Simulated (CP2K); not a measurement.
**HF/aug-cc-pVDZ run of C2H5N (N-methylmethanimine)**

What is the energy change on altering one bond length of C2H5N (N-methylmethanimine) at HF/aug-cc-pVDZ? 

The results are computed with CP2K 2026.2.

**Experimental background.**

NIST CCCBDB quotes, for the gas: dipole moment 1.53 D.

The runs below are set against these values where they give the same quantity.

## Step 1: The structure to begin with

The species is C2H5N (8 atoms), meant as a singlet with charge 0. SMILES: `C=NC`. Geometry: relaxed at PBE0-D4/def2-TZVP.

Bond lengths: C1–N2 1.257 Å, N2–C3 1.439 Å, C1–H4 1.100 Å, C1–H5 1.090 Å, C3–H6 1.100 Å, C3–H7 1.093 Å, C3–H8 1.093 Å. Angles: C1–N2–C3 117.9°, N2–C1–H4 123.2°, N2–C1–H5 119.4°, N2–C3–H6 113.7°, N2–C3–H7 109.0°, N2–C3–H8 109.1°, H4–C1–H5 117.3°, H6–C3–H7 109.1°, H6–C3–H8 109.1°, H7–C3–H8 106.7°.

## Step 2: The energy at HF/aug-cc-pVDZ

The input, gas.inp:

```
&FORCE_EVAL
    METHOD QUICKSTEP
    &DFT
        BASIS_SET_FILE_NAME ./aug_cc_pvdz.basis
        POTENTIAL_FILE_NAME POTENTIAL
        # Quickstep
        &QS
            METHOD GAPW
            EPS_DEFAULT 1.0E-10
        &END QS
        &MGRID
            CUTOFF 280
            REL_CUTOFF 50
            NGRIDS 4
        &END MGRID
        # cluster boundary conditions
        &POISSON
            PERIODIC NONE
            POISSON_SOLVER WAVELET
        &END POISSON
        &SCF
            SCF_GUESS ATOMIC
            EPS_SCF 1.0E-07
            MAX_SCF 80
            ADDED_MOS 3
            &DIAGONALIZATION
                ALGORITHM STANDARD
            &END DIAGONALIZATION
            &MIXING
                METHOD DIRECT_P_MIXING
                ALPHA 0.4
            &END MIXING
        &END SCF
        &XC
            &XC_FUNCTIONAL NONE
            &END XC_FUNCTIONAL
            # exact exchange
            &HF
                FRACTION 1
                &SCREENING
                    EPS_SCHWARZ 1.0E-10
                &END SCREENING
                &MEMORY
                    MAX_MEMORY 1050
                &END MEMORY
            &END HF
        &END XC
        &PRINT
            &MOMENTS
                PERIODIC F
                REFERENCE COM
                MAX_MOMENT 1
            &END MOMENTS
            &MO ON
                ENERGIES T
                OCCUPATION_NUMBERS T
                NDIGITS 6
                &EACH
                    QS_SCF 0
                &END EACH
                ADD_LAST NUMERIC
            &END MO
            &LOWDIN ON
            &END LOWDIN
            &HIRSHFELD OFF
            &END HIRSHFELD
        &END PRINT
    &END DFT
    &SUBSYS
        # vacuum box
        &CELL
            ABC 14.6 14.6 14.6
            PERIODIC NONE
        &END CELL
        &COORD
            C      6.699750     8.098750     6.706800
            N      7.856050     7.663550     6.937700
            C      8.033750     6.786150     8.064200
            H      5.824850     7.842350     7.322200
            H      6.537450     8.763950     5.859200
            H      7.107150     6.590950     8.623800
            H      8.446250     5.836050     7.714100
            H      8.775150     7.219550     8.740800
        &END COORD
        &KIND C
            BASIS_SET aug-cc-pVDZ
            POTENTIAL ALL
            LEBEDEV_GRID 194
            RADIAL_GRID 100
        &END KIND
        &KIND N
            BASIS_SET aug-cc-pVDZ
            POTENTIAL ALL
            LEBEDEV_GRID 194
            RADIAL_GRID 100
        &END KIND
        &KIND H
            BASIS_SET aug-cc-pVDZ
            POTENTIAL ALL
            LEBEDEV_GRID 194
            RADIAL_GRID 100
        &END KIND
    &END SUBSYS
&END FORCE_EVAL

&GLOBAL
    PROJECT_NAME gas
    RUN_TYPE ENERGY
    PRINT_LEVEL MEDIUM
&END GLOBAL
```

The run is started by

```bash
$ OMP_NUM_THREADS=1 cp2k.psmp gas.inp > gas.out
```

Standard output:

```text
CP2K| version string:                                       CP2K version 2026.2
[...]
 GLOBAL| Method name                                                        CP2K
[...]
 GLOBAL| Run type                                                         ENERGY
[...]
 DFT| Spin restricted Kohn-Sham (RKS) calculation                            RKS
 DFT| Multiplicity                                                             1
[...]
 DFT| Charge                                                                   0
[...]
 QS| Method:                                                                GAPW
[...]
 QS| Density cutoff [a.u.]:                                                140.0
[...]
 QS| Relative density cutoff [a.u.]:                                        25.0
[...]
                             - Atoms:                                          8
[...]
                             - Spherical basis functions:                    114
[...]
 Number of electrons:                                                         24
[...]
     1 P_Mix/Diag. 0.40E+00    6.8     0.73308949      -134.0758792332 -1.34E+02
[...]
    20 DIIS/Diag.  0.48E-07    1.6     0.00000002      -133.0805006662  5.68E-14
  *** SCF run converged in    20 steps ***
[...]
  Overlap energy of the core charge distribution:               0.00000669350073
  Self energy of the core charge distribution:               -113.07743977563398
  Core Hamiltonian energy:                                    -19.73198162760468
  Hartree energy:                                              43.22296782595799
  Exchange-correlation energy:                                  0.00000000000000
  Hartree-Fock Exchange energy:                               -18.72447254874230
[...]
                     Mulliken Population Analysis
 #  Atom  Element  Kind  Atomic population                           Net charge
       1     C        1          5.414521                              0.585479
       2     N        2          7.600334                             -0.600334
       3     C        1          5.319229                              0.680771
       4     H        3          1.142149                             -0.142149
       5     H        3          1.203146                             -0.203146
       6     H        3          1.110112                             -0.110112
       7     H        3          1.104653                             -0.104653
       8     H        3          1.105857                             -0.105857
 # Total charge                             24.000000                 -0.000000
[...]
  Dipole moment [Debye]
    X= -0.1487490E+01 Y= -0.2907012E+00 Z=  0.8460593E+00  Total=      1.7357850
 ENERGY| Total FORCE_EVAL ( QS ) energy [hartree]           -133.080500666233434
[...]
```

It took 40 s on 1 thread of Arm Neoverse V2, shared host; peak memory 1.2 GiB.

## Step 3: The distorted shape at the same level

The input, gas.inp:

```
&GLOBAL
    PROJECT_NAME gas
    RUN_TYPE ENERGY
    PRINT_LEVEL MEDIUM
&END
&FORCE_EVAL
    METHOD QUICKSTEP
    &DFT
        BASIS_SET_FILE_NAME ./aug_cc_pvdz.basis
        POTENTIAL_FILE_NAME POTENTIAL
        # Quickstep
        &QS
            METHOD GAPW
            EPS_DEFAULT 1.0E-10
        &END
        # real-space grids
        &MGRID
            CUTOFF 280
            REL_CUTOFF 50
            NGRIDS 4
        &END
        # isolated system
        &POISSON
            PERIODIC NONE
            POISSON_SOLVER WAVELET
        &END
        # SCF settings
        &SCF
            SCF_GUESS ATOMIC
            EPS_SCF 1.0E-07
            MAX_SCF 100
            ADDED_MOS 10
            &DIAGONALIZATION
                ALGORITHM STANDARD
            &END
            &MIXING
                METHOD DIRECT_P_MIXING
                ALPHA 0.4
            &END
        &END
        &XC
            &XC_FUNCTIONAL NONE
            &END
            &HF
                FRACTION 1
                &SCREENING
                    EPS_SCHWARZ 1.0E-10
                &END
                &MEMORY
                    MAX_MEMORY 1050
                &END
            &END
        &END
        &PRINT
            &MOMENTS
                PERIODIC F
                REFERENCE COM
                MAX_MOMENT 1
            &END
            &MO ON
                ENERGIES T
                OCCUPATION_NUMBERS T
                NDIGITS 6
                &EACH
                    QS_SCF 0
                &END
                ADD_LAST NUMERIC
            &END
            &LOWDIN ON
            &END
            &HIRSHFELD OFF
            &END
        &END
    &END
    &SUBSYS
        &CELL
            ABC 14.7 14.7 14.7
            PERIODIC NONE
        &END
        &COORD
            UNIT bohr
            C     -1.0942024     1.4873486    -1.6660525
            N      1.0908879     0.6649398    -1.2297147
            C      1.4266922    -0.9931059     0.8990618
            H     -2.9955939     0.9301232    -0.3286234
            H     -1.4009050     2.7443944    -3.2677843
            H     -0.3243280    -1.3619804     1.9565525
            H      2.2062042    -2.7885347     0.2374687
            H      2.8277352    -0.1740986     2.1776505
        &END
        &TOPOLOGY
            &CENTER_COORDINATES
            &END
        &END
        &KIND C
            BASIS_SET aug-cc-pVDZ
            POTENTIAL ALL
            LEBEDEV_GRID 194
            RADIAL_GRID 100
        &END
        &KIND N
            BASIS_SET aug-cc-pVDZ
            POTENTIAL ALL
            LEBEDEV_GRID 194
            RADIAL_GRID 100
        &END
        &KIND H
            BASIS_SET aug-cc-pVDZ
            POTENTIAL ALL
            LEBEDEV_GRID 194
            RADIAL_GRID 100
        &END
    &END
&END
```

The run is started by

```bash
$ OMP_NUM_THREADS=1 cp2k.psmp -i gas.inp -o gas.out
```

Standard output:

```text
CP2K| version string:                                       CP2K version 2026.2
[...]
 GLOBAL| Method name                                                        CP2K
[...]
 GLOBAL| Run type                                                         ENERGY
[...]
 DFT| Spin restricted Kohn-Sham (RKS) calculation                            RKS
 DFT| Multiplicity                                                             1
[...]
 DFT| Charge                                                                   0
[...]
 QS| Method:                                                                GAPW
[...]
 QS| Density cutoff [a.u.]:                                                140.0
[...]
 QS| Relative density cutoff [a.u.]:                                        25.0
[...]
                             - Atoms:                                          8
[...]
                             - Spherical basis functions:                    114
[...]
 Number of electrons:                                                         24
[...]
     1 P_Mix/Diag. 0.40E+00    6.9     0.73368010      -133.9728514690 -1.34E+02
[...]
    20 DIIS/Diag.  0.78E-07    1.6     0.00000004      -133.0663140527  2.56E-13
  *** SCF run converged in    20 steps ***
[...]
  Overlap energy of the core charge distribution:               0.00000602268292
  Self energy of the core charge distribution:               -113.07743977563398
  Core Hamiltonian energy:                                    -19.88551125714098
  Hartree energy:                                              43.34680633075957
  Exchange-correlation energy:                                  0.00000000000000
  Hartree-Fock Exchange energy:                               -18.66457380683366
[...]
                     Mulliken Population Analysis
 #  Atom  Element  Kind  Atomic population                           Net charge
       1     C        1          5.754693                              0.245307
       2     N        2          7.554602                             -0.554602
       3     C        1          5.291126                              0.708874
       4     H        3          0.856691                              0.143309
       5     H        3          1.225260                             -0.225260
       6     H        3          1.112481                             -0.112481
       7     H        3          1.101952                             -0.101952
       8     H        3          1.103195                             -0.103195
 # Total charge                             24.000000                 -0.000000
[...]
  Dipole moment [Debye]
    X= -0.1319295E+01 Y= -0.2742030E+00 Z=  0.7719376E+00  Total=      1.5529371
 ENERGY| Total FORCE_EVAL ( QS ) energy [hartree]           -133.066314052741262
[...]
```

It took 41 s on 1 thread of Arm Neoverse V2, shared host; peak memory 1.2 GiB.

## Step 4: Outcome

Level: HF/aug-cc-pVDZ.

```
                                                         quantity          value
                                        first shape: total energy  -133.08050 Eh
                                       first shape: dipole moment         1.74 D
                                         first shape: HOMO energy      -11.11 eV
                                         first shape: LUMO energy        0.98 eV
                                       first shape: HOMO–LUMO gap       12.09 eV
                                    distorted shape: total energy  -133.06631 Eh
                                   distorted shape: dipole moment         1.55 D
                                     distorted shape: HOMO energy      -11.05 eV
                                     distorted shape: LUMO energy        1.00 eV
                                   distorted shape: HOMO–LUMO gap       12.05 eV
energy change with the C1–H4 bond stretched from 1.100 to 1.265 Å       0.386 eV
```

**Reading.** With the C1–H4 bond stretched from 1.100 to 1.265 Å the energy rises by 0.39 eV (37.2 kJ/mol). The first shape isn't relaxed at this level, so the change isn't measured from a minimum. The measured dipole moment is 1.53 D (NIST CCCBDB); the computed value is 0.21 D (13 %) too high.
